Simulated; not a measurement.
# BH4+ (singlet): correlated methods under varied settings at scale of all distances = 1.105

What do other methods and options give for BH4+ (singlet) at this geometry, and how long do they take?

Computed with an electronic-structure code, Gaussian basis. Level: the settings change from run to run.

13 further runs of the same task are left out: 7 that didn't finish, 6 set aside as unsound or not needed.

**1. The system**

The geometry derives from a PBE0/def2-TZVP stationary point (not a proven minimum). All distances are scaled together.

5 atoms, charge 1, spin multiplicity 1.

Atoms are counted from 1 here; the program's logs count them from 0.

Bond lengths: B1–H2 1.337 Å, B1–H3 1.337 Å, B1–H4 1.337 Å, B1–H5 1.337 Å. Angles: H2–B1–H3 90.0°, H2–B1–H4 90.0°, H2–B1–H5 180.0°, H3–B1–H4 180.0°, H3–B1–H5 90.0°, H4–B1–H5 90.0°.

**2. CISDTQ/STO-3G**

Contents of in.yaml:

```yaml
crystal:
  periodic: [false, false, false]
  atoms:
    - {symbol: B, position_ang: [0.000000, 0.000000, 0.000000]}
    - {symbol: H, position_ang: [-0.017219, 0.951876, 0.939065]}
    - {symbol: H, position_ang: [-0.023562, -0.939213, 0.951594]}
    - {symbol: H, position_ang: [0.023562, 0.939213, -0.951594]}
    - {symbol: H, position_ang: [0.017219, -0.951876, -0.939065]}
basis:
  gaussian: {orbitals: STO-3G}
total_charge: 1
correlation: {active_space: {ras: {orbitals: [3, 0, 5], electrons: 6, max_holes: 4, max_particles: 4}, fixed_orbitals: true}}
output: {forces: true}
```

Run with:

```
$ dft run in.yaml --threads 1 --pin off --events-out ev --progress --plain --max-ram 2393MiB
```

Log:

```text
Functional definition: HF
  name "HF"
  cite "Fock, Z. Phys. 61, 126 (1930) doi:10.1007/BF01340294"
  parent pbe
  exchange = exact_x
  correlation = 0
114 factors; integrals over basis functions are off by at most 4.4e-6 eV
mean field evaluation 1: about -712.8982 eV, gradient 9.7e0 eV
mean field evaluation 2: about -712.8826 eV, gradient 9.6e0 eV
mean field evaluation 4: about -713.3411 eV, gradient 2.1e-1 eV
mean field evaluation 8: about -713.3411 eV, gradient 9.8e-6 eV
mean field -713.34107778 eV, -26.2148010884 hartree, gradient 9.8e-6 eV, S^2 0.000000; 0 other end points of the search recorded, 0 dependent functions left out
reference -713.34107778 eV, -26.2148010884 hartree; 4, 4 occupied and 5, 5 virtual orbitals, 114 factors
state -715.75413905 eV, -26.3034794546 hartree
the calculation of the forces begins
Total energy: -715.75413905 eV, -26.3034794546 hartree
Atom 0 at     0.000000     0.000000     0.000000 Å, force    -0.000000    -0.000000    -0.000000 eV/Å
Atom 1 at    -0.017219     0.951876     0.939065 Å, force     0.024106    -1.332567    -1.314632 eV/Å
Atom 2 at    -0.023562    -0.939213     0.951594 Å, force     0.032985     1.314839    -1.332171 eV/Å
Atom 3 at     0.023562     0.939213    -0.951594 Å, force    -0.032985    -1.314839     1.332171 eV/Å
Atom 4 at     0.017219    -0.951876    -0.939065 Å, force    -0.024106     1.332567     1.314632 eV/Å
Dipole moment:    -0.000000    -0.000000     0.000000 e Å
```

Wall time 0.09 s (1 thread of Arm Neoverse V1, shared host).

From the report: 346 determinants.

**3. MRCISD+Q(4,3)/cc-pVDZ**

Edit in.yaml of step 2 so:

```diff
@@ -9,5 +9,4 @@
 basis:
-  gaussian: {orbitals: STO-3G}
+  gaussian: {orbitals: cc-pVDZ}
 total_charge: 1
-correlation: {active_space: {ras: {orbitals: [3, 0, 5], electrons: 6, max_holes: 4, max_particles: 4}, fixed_orbitals: true}}
-output: {forces: true}
+correlation: {method: fic_mrcisd_q, electrons: outside_noble_gas, active_space: {window: {electrons: 4, orbitals: 3}}}
```

Launched as before.

Log (excerpt; [...] marks lines left out):

```text
Functional definition: HF
  name "HF"
  cite "Fock, Z. Phys. 61, 126 (1930) doi:10.1007/BF01340294"
  parent pbe
[...]
305 factors; integrals over basis functions are off by at most 1.1e-3 eV
[...]
mean field -721.97078675 eV, -26.5319370437 hartree, gradient 6.9e-7 eV, S^2 0.000000; 0 other end points of the search recorded, 0 dependent functions left out
reference -721.97078675 eV, -26.5319370437 hartree; 4, 4 occupied and 30, 30 virtual orbitals, 305 factors
state -722.76712605 eV, -26.5612019731 hartree
contracted CI cycle   1: correlation 0.00000000 eV, 0.0000000000 hartree, residual 1.32e1 eV
contracted CI cycle   2: correlation -2.87296816 eV, -0.1055796326 hartree, residual 2.37e0 eV
contracted CI cycle   3: correlation -2.96344808 eV, -0.1089047082 hartree, residual 6.02e-1 eV
contracted CI cycle   4: correlation -2.96926161 eV, -0.1091183516 hartree, residual 1.54e-1 eV
contracted CI cycle   5: correlation -2.96962810 eV, -0.1091318197 hartree, residual 3.54e-2 eV
contracted CI cycle   6: correlation -2.96964906 eV, -0.1091325901 hartree, residual 9.65e-3 eV
contracted CI cycle   7: correlation -2.96965062 eV, -0.1091326473 hartree, residual 2.80e-3 eV
contracted CI cycle   8: correlation -2.96965074 eV, -0.1091326517 hartree, residual 6.65e-4 eV
state -722.76712605 eV, -26.5612019731 hartree; corrected -725.91768179 eV, -26.6769827612 hartree
Total energy: -725.91768179 eV, -26.6769827612 hartree
```

It took 0.36 s on 1 thread of Arm Neoverse V1, shared host.

From the report: 3 determinants; active occupations 1.96, 1.96, 0.08.

**4. CCSD on UHF/cc-pVDZ**

Edit in.yaml of step 3 so:

```diff
@@ -11,2 +11,5 @@
 total_charge: 1
-correlation: {method: fic_mrcisd_q, electrons: outside_noble_gas, active_space: {window: {electrons: 4, orbitals: 3}}}
+magnetization: {spin_polarized: true, initial_magnetization: 0}
+hamiltonian: {pseudopotentials: {relativity: scalar}}
+correlation: {method: ccsd, electrons: outside_noble_gas}
+output: {forces: true}
```

The command is unchanged.

Log (excerpt; [...] marks lines left out):

```text
Functional definition: HF
  name "HF"
  cite "Fock, Z. Phys. 61, 126 (1930) doi:10.1007/BF01340294"
  parent pbe
[...]
305 factors; integrals over basis functions are off by at most 1.1e-3 eV
[...]
mean field -722.14394596 eV, -26.5383005272 hartree, gradient 2.2e-6 eV, S^2 0.000000; 3 other end points of the search recorded, 0 dependent functions left out
1 core orbitals not correlated: weight in the atoms' cores, before any rotation towards them, 1.000 or more for the frozen orbitals, at most 0.000 for the correlated occupied ones
reference -722.14394596 eV, -26.5383005272 hartree; 3, 3 occupied and 30, 30 virtual orbitals, 305 factors
second order -3.01633880 eV of doubles, -0.00000000 eV of singles
cycle   1  -3.55312608 eV  change   -5.4e-1 eV  update   5.8e-2
[...]
cycle  10  -3.79060802 eV  change   -6.5e-7 eV  update   2.1e-7
[...]
Total energy: -725.93455397 eV, -26.6776028024 hartree
Relativity: scalar
Atom 0 at     0.000000     0.000000     0.000000 Å, force    -0.000000    -0.000000     0.000000 eV/Å
Atom 1 at    -0.017219     0.951876     0.939065 Å, force     0.022643    -1.251694    -1.234848 eV/Å
Atom 2 at    -0.023562    -0.939213     0.951594 Å, force     0.030983     1.235042    -1.251323 eV/Å
Atom 3 at     0.023562     0.939213    -0.951594 Å, force    -0.030983    -1.235042     1.251323 eV/Å
Atom 4 at     0.017219    -0.951876    -0.939065 Å, force    -0.022643     1.251694     1.234848 eV/Å
Dipole moment:     0.000000    -0.000000    -0.000000 e Å
```

Wall time 0.88 s (1 thread of Arm Neoverse V1, shared host).

From the report: ⟨S²⟩ of the determinant 0.000 (pure singlet: 0.00); correlation -3.7906 eV; T1 0.010; largest double amplitude 0.12.

**5. MP2 on RHF/def2-SVP**

Contents of in.yaml:

```yaml
crystal:
  periodic: [false, false, false]
  atoms:
    - {symbol: B, position_ang: [0.000000, 0.000000, 0.000000]}
    - {symbol: H, position_ang: [-0.017219, 0.951876, 0.939065]}
    - {symbol: H, position_ang: [-0.023562, -0.939213, 0.951594]}
    - {symbol: H, position_ang: [0.023562, 0.939213, -0.951594]}
    - {symbol: H, position_ang: [0.017219, -0.951876, -0.939065]}
basis:
  gaussian: {orbitals: def2-SVP, point_charges: [{charge: -0.50, position_ang: [4.629, -0.143, -0.268]}]}
total_charge: 1
magnetization: {spin_polarized: false}
correlation: {method: mp2, electrons: valence}
accuracy: high
```

Launched as before.

Log:

```text
Functional definition: HF
  name "HF"
  cite "Fock, Z. Phys. 61, 126 (1930) doi:10.1007/BF01340294"
  parent pbe
  exchange = exact_x
  correlation = 0
770 factors; integrals over basis functions are off by at most 2.3e-9 eV
mean field evaluation 1: about -722.5408 eV, gradient 9.6e0 eV
mean field evaluation 2: about -722.5406 eV, gradient 9.6e0 eV
mean field evaluation 4: about -722.9139 eV, gradient 3.4e-1 eV
mean field evaluation 8: about -722.9145 eV, gradient 7.8e-6 eV
mean field -722.91446527 eV, -26.5666165897 hartree, gradient 2.3e-8 eV, S^2 0.000000; 0 other end points of the search recorded, 0 dependent functions left out
1 core orbitals not correlated: weight in the atoms' cores, before any rotation towards them, 1.000 or more for the frozen orbitals, at most 0.000 for the correlated occupied ones
reference -722.91446527 eV, -26.5666165897 hartree; 3, 3 occupied and 30, 30 virtual orbitals, 770 factors
second order -2.99998918 eV of doubles, -0.00000000 eV of singles
Total energy: -725.91445445 eV, -26.6768641586 hartree
```

Run time: 0.18 s. Hardware: 1 thread of Arm Neoverse V1, shared host.

**6. CCSD on RHF/cc-pVTZ**

Edit in.yaml of step 5 so:

```diff
@@ -9,6 +9,7 @@
 basis:
-  gaussian: {orbitals: def2-SVP, point_charges: [{charge: -0.50, position_ang: [4.629, -0.143, -0.268]}]}
+  gaussian: {orbitals: cc-pVTZ, point_charges: [{charge: 0.50, position_ang: [2.706, 0.866, -0.834]}]}
 total_charge: 1
 magnetization: {spin_polarized: false}
-correlation: {method: mp2, electrons: valence}
-accuracy: high
+correlation: {method: ccsd, electrons: outside_noble_gas}
+scf: {lower_state_search: light}
+output: {forces: true}
```

Same command.

Log (excerpt; [...] marks lines left out):

```text
Functional definition: HF
  name "HF"
  cite "Fock, Z. Phys. 61, 126 (1930) doi:10.1007/BF01340294"
  parent pbe
[...]
467 factors; integrals over basis functions are off by at most 7.8e-4 eV
[...]
mean field -719.89575622 eV, -26.4556810782 hartree, gradient 1.3e-6 eV, S^2 0.000000; 0 other end points of the search recorded, 0 dependent functions left out
1 core orbitals not correlated: weight in the atoms' cores, before any rotation towards them, 1.000 or more for the frozen orbitals, at most 0.000 for the correlated occupied ones
reference -719.89575622 eV, -26.4556810782 hartree; 3, 3 occupied and 82, 82 virtual orbitals, 467 factors
second order -3.57880303 eV of doubles, -0.00000000 eV of singles
cycle   1  -4.04769893 eV  change   -4.7e-1 eV  update   5.6e-2
[...]
cycle   9  -4.27513317 eV  change    3.8e-6 eV  update   2.3e-6
[...]
Total energy: -724.17088939 eV, -26.6127893245 hartree
Atom 0 at     0.000000     0.000000     0.000000 Å, force    -0.503972     0.067343    -0.077812 eV/Å
Atom 1 at    -0.017219     0.951876     0.939065 Å, force     0.011803    -1.397407    -1.209012 eV/Å
Atom 2 at    -0.023562    -0.939213     0.951594 Å, force     0.005972     1.276403    -1.293324 eV/Å
Atom 3 at     0.023562     0.939213    -0.951594 Å, force    -0.086660    -1.359545     1.377308 eV/Å
Atom 4 at     0.017219    -0.951876    -0.939065 Å, force    -0.035693     1.227649     1.381074 eV/Å
Dipole moment:    -0.082459    -0.046994     0.046417 e Å
```

Run time: 3.5 s. Hardware: 1 thread of Arm Neoverse V1, shared host; peak memory 0.26 GiB.

From the report: correlation -4.2751 eV; T1 0.009; largest double amplitude 0.11.

**7. NEVPT4(SD)(2,8)/def2-mTZVP**

Contents of in.yaml:

```yaml
crystal:
  periodic: [false, false, false]
  atoms:
    - {symbol: B, position_ang: [0.000000, 0.000000, 0.000000]}
    - {symbol: H, position_ang: [-0.017219, 0.951876, 0.939065]}
    - {symbol: H, position_ang: [-0.023562, -0.939213, 0.951594]}
    - {symbol: H, position_ang: [0.023562, 0.939213, -0.951594]}
    - {symbol: H, position_ang: [0.017219, -0.951876, -0.939065]}
basis:
  gaussian: {orbitals: def2-mTZVP}
total_charge: 1
correlation: {method: fic_nevpt4_sd, electrons: outside_noble_gas, active_space: {window: {electrons: 2, orbitals: 8}}}
```

Launched as before.

Log (excerpt; [...] marks lines left out):

```text
Functional definition: HF
  name "HF"
  cite "Fock, Z. Phys. 61, 126 (1930) doi:10.1007/BF01340294"
  parent pbe
[...]
321 factors; integrals over basis functions are off by at most 1.1e-3 eV
[...]
mean field -721.89905310 eV, -26.5293008806 hartree, gradient 2.9e-6 eV, S^2 0.000000; 0 other end points of the search recorded, 0 dependent functions left out
reference -721.89905310 eV, -26.5293008806 hartree; 4, 4 occupied and 27, 27 virtual orbitals, 321 factors
state -722.71162725 eV, -26.5591624299 hartree
state -722.71162725 eV, -26.5591624299 hartree; corrected -725.03321366 eV, -26.6444791569 hartree
state -722.70983691 eV, -26.5590966361 hartree
state -722.70983691 eV, -26.5590966361 hartree; corrected -725.00853321 eV, -26.6435721669 hartree
state -722.71162725 eV, -26.5591624299 hartree; corrected -725.03321366 eV, -26.6444791569 hartree
[...]
Total energy: -725.03321366 eV, -26.6444791569 hartree
```

Wall time 3.4 s (1 thread of Arm Neoverse V1, shared host).

From the report: 16 determinants; active occupations 1.93, 0.06, 0.00, 0.00, 0.00, 0.00, 0.00, 0.00.

**8. CCSDT(Q) on UHF/cc-pVDZ**

Edit in.yaml of step 7 so:

```diff
@@ -9,4 +9,5 @@
 basis:
-  gaussian: {orbitals: def2-mTZVP}
+  gaussian: {orbitals: cc-pVDZ}
 total_charge: 1
-correlation: {method: fic_nevpt4_sd, electrons: outside_noble_gas, active_space: {window: {electrons: 2, orbitals: 8}}}
+magnetization: {spin_polarized: true, initial_magnetization: 0}
+correlation: {method: ccsdt_q, electrons: all}
```

Same command.

Log (excerpt; [...] marks lines left out):

```text
Functional definition: HF
  name "HF"
  cite "Fock, Z. Phys. 61, 126 (1930) doi:10.1007/BF01340294"
  parent pbe
[...]
646 factors; integrals over basis functions are off by at most 2.1e-7 eV
[...]
mean field -721.97078715 eV, -26.5319370585 hartree, gradient 2.2e-6 eV, S^2 0.000000; 3 other end points of the search recorded, 0 dependent functions left out
reference -721.97078715 eV, -26.5319370585 hartree; 4, 4 occupied and 30, 30 virtual orbitals, 646 factors
second order -3.06422826 eV of doubles, -0.00000000 eV of singles
cycle   1  -3.59830808 eV  change   -5.3e-1 eV  update   6.3e-2
[...]
cycle  11  -3.94565646 eV  change   -2.9e-7 eV  update   5.3e-7
perturbative correction -0.00594508 eV, -0.0002184778 hartree
Total energy: -725.92238870 eV, -26.6771557368 hartree
```

It took 6 s on 1 thread of Arm Neoverse V1, shared host.

From the report: ⟨S²⟩ of the determinant 0.000 (pure singlet: 0.00); correlation -3.9516 eV; T1 0.009; largest double amplitude 0.13.

**9. CASCI(2,4)/cc-pVDZ**

Edit in.yaml of step 8 so:

```diff
@@ -11,3 +11,4 @@
 total_charge: 1
-magnetization: {spin_polarized: true, initial_magnetization: 0}
-correlation: {method: ccsdt_q, electrons: all}
+correlation: {active_space: {window: {electrons: 2, orbitals: 4}, fixed_orbitals: true}}
+accuracy: high
+output: {forces: true}
```

The command is unchanged.

Log (excerpt; [...] marks lines left out):

```text
Functional definition: HF
  name "HF"
  cite "Fock, Z. Phys. 61, 126 (1930) doi:10.1007/BF01340294"
  parent pbe
[...]
750 factors; integrals over basis functions are off by at most 2.6e-9 eV
[...]
mean field -721.97078717 eV, -26.5319370590 hartree, gradient 8.4e-9 eV, S^2 0.000000; 0 other end points of the search recorded, 0 dependent functions left out
reference -721.97078717 eV, -26.5319370590 hartree; 4, 4 occupied and 30, 30 virtual orbitals, 750 factors
state -722.31532575 eV, -26.5445986185 hartree
[...]
WARN: the results are in doubt because the space or a class takes a part of the degenerate orbitals at -21.5423 eV
Total energy: -722.31532575 eV, -26.5445986185 hartree
Atom 0 at     0.000000     0.000000     0.000000 Å, force    -0.000000     0.000000     0.000000 eV/Å
Atom 1 at    -0.017219     0.951876     0.939065 Å, force     0.021190    -1.171409    -1.155644 eV/Å
Atom 2 at    -0.023562    -0.939213     0.951594 Å, force     0.040475     1.613379    -1.634647 eV/Å
Atom 3 at     0.023562     0.939213    -0.951594 Å, force    -0.040475    -1.613379     1.634647 eV/Å
Atom 4 at     0.017219    -0.951876    -0.939065 Å, force    -0.021190     1.171409     1.155644 eV/Å
Dipole moment:    -0.000000     0.000000     0.000000 e Å
In doubt: the space or a class takes a part of the degenerate orbitals at -21.5423 eV
```

It took 0.36 s on 1 thread of Arm Neoverse V1, shared host.

From the report: 6 determinants; active occupations 1.96, 0.04, 0.00, 0.00. The program marks this result as in doubt; its last lines say why.

**10. CCSDT(Q)/B on UHF/def2-SVP**

Edit in.yaml of step 9 so:

```diff
@@ -9,6 +9,6 @@
 basis:
-  gaussian: {orbitals: cc-pVDZ}
+  gaussian: {orbitals: def2-SVP}
 total_charge: 1
-correlation: {active_space: {window: {electrons: 2, orbitals: 4}, fixed_orbitals: true}}
-accuracy: high
-output: {forces: true}
+magnetization: {spin_polarized: true, initial_magnetization: 0}
+correlation: {method: ccsdt_q_b, electrons: all}
+scf: {lower_state_search: off}
```

The command is unchanged.

Log (excerpt; [...] marks lines left out):

```text
Functional definition: HF
  name "HF"
  cite "Fock, Z. Phys. 61, 126 (1930) doi:10.1007/BF01340294"
  parent pbe
[...]
634 factors; integrals over basis functions are off by at most 1.8e-7 eV
[...]
mean field -721.39885904 eV, -26.5109190879 hartree, gradient 4.7e-6 eV, S^2 0.000000; 0 other end points of the search recorded, 0 dependent functions left out
reference -721.39885904 eV, -26.5109190879 hartree; 4, 4 occupied and 30, 30 virtual orbitals, 634 factors
second order -3.05744485 eV of doubles, -0.00000000 eV of singles
cycle   1  -3.57669517 eV  change   -5.2e-1 eV  update   6.2e-2
[...]
cycle  11  -3.91727889 eV  change   -4.3e-7 eV  update   5.0e-7
perturbative correction -0.00581518 eV, -0.0002137040 hartree
Total energy: -725.32195311 eV, -26.6550901358 hartree
Checks for a lower state left out: stability, starts, cluster_reference, orbital_swaps, neighbouring_geometries, increment
```

It took 6 s on 1 thread of Arm Neoverse V1, shared host.

From the report: ⟨S²⟩ of the determinant 0.000 (pure singlet: 0.00); correlation -3.9231 eV; T1 0.010; largest double amplitude 0.13.

**11. All runs side by side**

Where basis and cores are those of an earlier FCI/cc-pVDZ run (-725.8785 eV), and the state is the same kind, the miss against it is given. † marks a result that the program doubts.

```tsv
level	correlated	functions	energy (eV)	from FCI (meV)	time
CISDTQ/STO-3G	outside noble gas	9	-715.7541		0.09 s
MRCISD+Q(4,3)/cc-pVDZ	outside noble gas	34	-725.9177	-39.2	0.36 s
CCSD on UHF/cc-pVDZ (relativity set)	outside noble gas	34	-725.9346		0.88 s
MP2 on RHF/def2-SVP (beside a point charge)	valence	34	-725.9145		0.18 s
CCSD on RHF/cc-pVTZ (beside a point charge)	outside noble gas	86	-724.1709		3.5 s
NEVPT4(SD)(2,8)/def2-mTZVP	outside noble gas	31	-725.0332		3.4 s
CCSDT(Q) on UHF/cc-pVDZ	all	34	-725.9224		6 s
CASCI(2,4)/cc-pVDZ †		34	-722.3153	3563.1	0.36 s
CCSDT(Q)/B on UHF/def2-SVP	all	34	-725.3220		6 s
```

**12. Outcome**

| quantity | value |
| --- | --- |
| runs | 9 |
| quickest | CISDTQ/STO-3G, 0.09 s |
| slowest | CCSDT(Q) on UHF/cc-pVDZ, 6 s |

What this shows: Total energies in different bases, with other cores or another treatment of relativity can't be set against each other. CCSDT(Q) on UHF/cc-pVDZ took 67 times as long as CISDTQ/STO-3G; the jobs differ in more than the method. Hartree-Fock, CASSCF and CASCI lack dynamic correlation by design.
